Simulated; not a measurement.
**SiH− (triplet): one geometry, many settings**

Aim: run SiH− (triplet) at one geometry under a spread of methods and options, and see what each costs and gives.

Program: an electronic-structure code, Gaussian basis. Level of theory: the settings change from run to run. These are calculated values, not measurements.

14 further runs of the same task are left out: 6 that didn't finish, 8 set aside as unsound or not needed.

**1. The geometry**

The geometry is a PBE0/def2-TZVPD stationary point (not a proven minimum).

2 atoms, charge -1, spin multiplicity 3.

Atoms are counted from 1 here; the program's logs count them from 0.

Bond lengths: Si1–H2 1.559 Å.

**2. CASSCF(2,5)/def2-TZVP**

The input, in.yaml:

```yaml
crystal:
  periodic: [false, false, false]
  atoms:
    - {symbol: Si, position_ang: [0.000000, 0.000000, 0.000000]}
    - {symbol: H, position_ang: [0.000000, 0.000000, 1.559400]}
basis:
  gaussian: {orbitals: def2-TZVP}
total_charge: -1
magnetization: {spin_polarized: false, initial_magnetization: 2}
correlation: {active_space: {window: {electrons: 2, orbitals: 5}}}
```

Command:

```console
$ dft run in.yaml --threads 1 --pin off --events-out ev --progress --plain --max-ram 2393MiB
```

Log:

```text
Functional definition: HF
  name "HF"
  cite "Fock, Z. Phys. 61, 126 (1930) doi:10.1007/BF01340294"
  parent pbe
  exchange = exact_x
  correlation = 0
266 factors; integrals over basis functions are off by at most 1.2e-3 eV
mean field evaluation 1: about -7875.6615 eV, gradient 9.0e0 eV
mean field evaluation 2: about -7875.6854 eV, gradient 8.9e0 eV
mean field evaluation 4: about -7876.3066 eV, gradient 9.9e-1 eV
mean field evaluation 8: about -7876.3202 eV, gradient 5.0e-3 eV
mean field -7876.32022957 eV, -289.4494296752 hartree, gradient 4.6e-6 eV, S^2 2.000000; 0 other end points of the search recorded, 0 dependent functions left out
reference -7876.32022957 eV, -289.4494296752 hartree; 9, 7 occupied and 34, 36 virtual orbitals, 266 factors
state -7876.45012088 eV, -289.4542030927 hartree
Total energy: -7876.45012088 eV, -289.4542030927 hartree
```

Wall time 4 s (1 thread of AMD EPYC, shared host).

From the report: 25 determinants; active occupations 0.99, 0.99, 0.01, 0.01, 0.00.

**3. CASSCF(6,5)/cc-pVDZ**

The input, in.yaml:

```yaml
crystal:
  periodic: [false, false, false]
  atoms:
    - {symbol: Si, position_ang: [0.000000, 0.000000, 0.000000]}
    - {symbol: H, position_ang: [0.000000, 0.000000, 1.559400]}
basis:
  gaussian: {orbitals: cc-pVDZ}
total_charge: -1
magnetization: {spin_polarized: false, initial_magnetization: 2}
correlation: {active_space: {window: {electrons: 6, orbitals: 5}, states: [{multiplicity: 3, weights: [0.5, 1, 1, 1]}]}}
```

The command is unchanged.

Log:

```text
Functional definition: HF
  name "HF"
  cite "Fock, Z. Phys. 61, 126 (1930) doi:10.1007/BF01340294"
  parent pbe
  exchange = exact_x
  correlation = 0
402 factors; integrals over basis functions are off by at most 2.0e-7 eV
mean field evaluation 1: about -7875.6083 eV, gradient 7.5e0 eV
mean field evaluation 2: about -7875.6096 eV, gradient 7.5e0 eV
mean field evaluation 4: about -7876.0512 eV, gradient 5.7e-1 eV
mean field evaluation 8: about -7876.0539 eV, gradient 6.9e-5 eV
mean field -7876.05386767 eV, -289.4396410557 hartree, gradient 2.3e-6 eV, S^2 2.000000; 0 other end points of the search recorded, 0 dependent functions left out
reference -7876.05386767 eV, -289.4396410557 hartree; 9, 7 occupied and 14, 16 virtual orbitals, 402 factors
state -7876.36167312 eV, -289.4509526976 hartree
state -7873.00070359 eV, -289.3274393455 hartree
state -7872.96420435 eV, -289.3260980232 hartree
state -7871.53543634 eV, -289.2735917670 hartree
Total energy: -7873.05176596 eV, -289.3293158527 hartree
```

Wall time 1.5 s (1 thread of AMD EPYC, shared host).

From the report: 100 determinants; active occupations (of the averaged states) 1.98, 1.43, 1.26, 1.02, 0.31.

**4. CCSD on ROHF/pcseg-2**

The input, in.yaml:

```yaml
crystal:
  periodic: [false, false, false]
  atoms:
    - {symbol: Si, position_ang: [0.000000, 0.000000, 0.000000]}
    - {symbol: H, position_ang: [0.000000, 0.000000, 1.559400]}
basis:
  gaussian: {orbitals: pcseg-2}
total_charge: -1
magnetization: {spin_polarized: false, initial_magnetization: 2}
hamiltonian: {pseudopotentials: {relativity: scalar}}
correlation: {method: ccsd, electrons: valence}
scf: {lower_state_search: light}
```

Launched as before.

Log, shortened:

```text
Functional definition: HF
  name "HF"
  cite "Fock, Z. Phys. 61, 126 (1930) doi:10.1007/BF01340294"
  parent pbe
[...]
289 factors; integrals over basis functions are off by at most 1.2e-3 eV
[...]
mean field -7891.30169881 eV, -289.9999885147 hartree, gradient 9.5e-7 eV, S^2 2.000000; 1 other end points of the search recorded, 0 dependent functions left out
determinant -7891.30169881 eV, -289.9999885147 hartree, with singles and doubles -7894.30100054 eV, -290.1102108204 hartree
determinant -7888.11664919 eV, -289.8829401003 hartree, with singles and doubles -7891.08017769 eV, -289.9918477637 hartree
5 core orbitals not correlated: weight in the atoms' cores, before any rotation towards them, 1.000 or more for the frozen orbitals, at most 0.000 for the correlated occupied ones
reference -7891.30169881 eV, -289.9999885147 hartree; 4, 2 occupied and 39, 41 virtual orbitals, 289 factors
second order -2.37184071 eV of doubles, -0.06776699 eV of singles
cycle   1  -2.94698307 eV  change   -1.7e-1 eV  update   1.3e-2
[...]
cycle   8  -2.95405177 eV  change    4.0e-9 eV  update   4.9e-6
Total energy: -7894.25575058 eV, -290.1085479149 hartree
Relativity: scalar
```

Wall time 4.5 s (1 thread of AMD EPYC, shared host).

From the report: correlation -2.9541 eV; T1 0.022; largest double amplitude 0.06.

**5. CCSDT(Q)/B on UHF/def2-mTZVP**

The input, in.yaml:

```yaml
crystal:
  periodic: [false, false, false]
  atoms:
    - {symbol: Si, position_ang: [0.000000, 0.000000, 0.000000]}
    - {symbol: H, position_ang: [0.000000, 0.000000, 1.559400]}
basis:
  gaussian: {orbitals: def2-mTZVP, point_charges: [{charge: 0.50, position_ang: [3.485, -0.000, 0.964]}]}
total_charge: -1
magnetization: {spin_polarized: true, initial_magnetization: 2}
correlation: {method: ccsdt_q_b, electrons: outside_noble_gas}
output: {forces: true}
```

Launched as before.

Log, shortened:

```text
Functional definition: HF
  name "HF"
  cite "Fock, Z. Phys. 61, 126 (1930) doi:10.1007/BF01340294"
  parent pbe
[...]
356 factors; integrals over basis functions are off by at most 6.5e-8 eV
[...]
mean field -7878.31995960 eV, -289.5229183981 hartree, gradient 7.8e-6 eV, S^2 2.022035; 2 other end points of the search recorded, 0 dependent functions left out
determinant -7878.31995960 eV, -289.5229183981 hartree, with singles and doubles -7880.33398568 eV, -289.5969324914 hartree
determinant -7875.37886773 eV, -289.4148352655 hartree, with singles and doubles -7877.37037264 eV, -289.4880217210 hartree
determinant -7875.05773353 eV, -289.4030338013 hartree, with singles and doubles -7877.06695030 eV, -289.4768711559 hartree
5 core orbitals not correlated: weight in the atoms' cores, before any rotation towards them, 1.000 or more for the frozen orbitals, at most 0.000 for the correlated occupied ones
reference -7878.31995960 eV, -289.5229183981 hartree; 4, 2 occupied and 16, 18 virtual orbitals, 356 factors
second order -1.52773628 eV of doubles, -0.00000000 eV of singles
cycle   1  -1.85297358 eV  change   -3.3e-1 eV  update   5.5e-2
[...]
cycle  14  -2.07262240 eV  change   -1.4e-7 eV  update   2.4e-7
perturbative correction -0.00049518 eV, -0.0000181977 hartree
[...]
Total energy: -7880.39307718 eV, -289.5991040640 hartree
Atom 0 at     0.000000     0.000000     0.000000 Å, force     0.566349    -0.000000    -0.075476 eV/Å
Atom 1 at     0.000000     0.000000     1.559400 Å, force    -0.025256    -0.000000     0.236452 eV/Å
Dipole moment:    -0.139799     0.000000     0.025067 e Å
```

Run time: 22 s. Hardware: 1 thread of AMD EPYC, shared host.

From the report: ⟨S²⟩ of the determinant 2.022 (pure triplet: 2.00); correlation -2.0731 eV; T1 0.016; largest double amplitude 0.07.

**6. CCSDT/aug-cc-pVDZ**

The input, in.yaml:

```yaml
crystal:
  periodic: [false, false, false]
  atoms:
    - {symbol: Si, position_ang: [0.000000, 0.000000, 0.000000]}
    - {symbol: H, position_ang: [0.000000, 0.000000, 1.559400]}
basis:
  gaussian: {orbitals: aug-cc-pVDZ, point_charges: [{charge: 1.00, position_ang: [4.001, -0.482, 0.275]}]}
total_charge: -1
magnetization: {spin_polarized: false, initial_magnetization: 2}
hamiltonian: {xc: {name: PBE0}}
correlation: {method: ccsdt, electrons: outside_noble_gas}
output: {forces: true}
```

Same command.

Log, shortened:

```text
Functional definition: PBE0
  name "PBE0"
  cite "Adamo & Barone, J. Chem. Phys. 110, 6158 (1999) doi:10.1063/1.478522"
  cite "Perdew, Burke & Ernzerhof, Phys. Rev. Lett. 77, 3865 (1996) doi:10.1103/PhysRevLett.77.3865"
  parent pbe
[...]
602 factors; integrals over basis functions are off by at most 2.2e-7 eV
[...]
mean field -7892.92287090 eV, -290.0595654901 hartree, gradient 7.7e-7 eV, S^2 2.000000; 0 other end points of the search recorded, 0 dependent functions left out
[...]
5 core orbitals not correlated: weight in the atoms' cores, before any rotation towards them, 1.000 or more for the frozen orbitals, at most 0.000 for the correlated occupied ones
reference -7880.44221420 eV, -289.6009098161 hartree; 4, 2 occupied and 27, 29 virtual orbitals, 602 factors
second order -2.35477364 eV of doubles, -0.12123841 eV of singles
cycle   1  -2.89451401 eV  change   -4.2e-1 eV  update   6.5e-2
[...]
cycle  18  -3.16257490 eV  change   -3.0e-7 eV  update   3.5e-7
[...]
Total energy: -7883.60478909 eV, -289.7171323000 hartree
Atom 0 at     0.000000     0.000000     0.000000 Å, force     1.317750    -0.158749     0.078579 eV/Å
Atom 1 at     0.000000     0.000000     1.559400 Å, force    -0.001436     0.000173     0.012455 eV/Å
Dipole moment:    -1.074399     0.129433    -0.010648 e Å
```

Run time: 41 s. Hardware: 1 thread of AMD EPYC, shared host.

From the report: correlation -3.1626 eV; T1 0.021; largest double amplitude 0.05. The orbitals are Kohn-Sham ones, so correlation energy and T1 don't compare with those on Hartree-Fock orbitals.

**7. The runs in one table**

| level | correlated | functions | energy (eV) | time |
| --- | --- | --- | --- | --- |
| CASSCF(2,5)/def2-TZVP |  | 43 | -7876.4501 | 4 s |
| CASSCF(6,5)/cc-pVDZ (mean of several states) |  | 23 | -7873.0518 | 1.5 s |
| CCSD on ROHF/pcseg-2 (relativity set) | valence | 48 | -7894.2558 | 4.5 s |
| CCSDT(Q)/B on UHF/def2-mTZVP (beside a point charge) | outside noble gas | 25 | -7880.3931 | 22 s |
| CCSDT/aug-cc-pVDZ (beside a point charge, on PBE0 orbitals) | outside noble gas | 36 | -7883.6048 | 41 s |

**8. What came out**

```
quantity                                                              value
    runs                                                                  5
quickest                CASSCF(6,5)/cc-pVDZ (mean of several states), 1.5 s
 slowest  CCSDT/aug-cc-pVDZ (beside a point charge, on PBE0 orbitals), 41 s
```

What this shows: Total energies in different bases, with other cores or another treatment of relativity can't be set against each other. CCSDT/aug-cc-pVDZ (beside a point charge, on PBE0 orbitals) took 28 times as long as CASSCF(6,5)/cc-pVDZ (mean of several states); the jobs differ in more than the method.
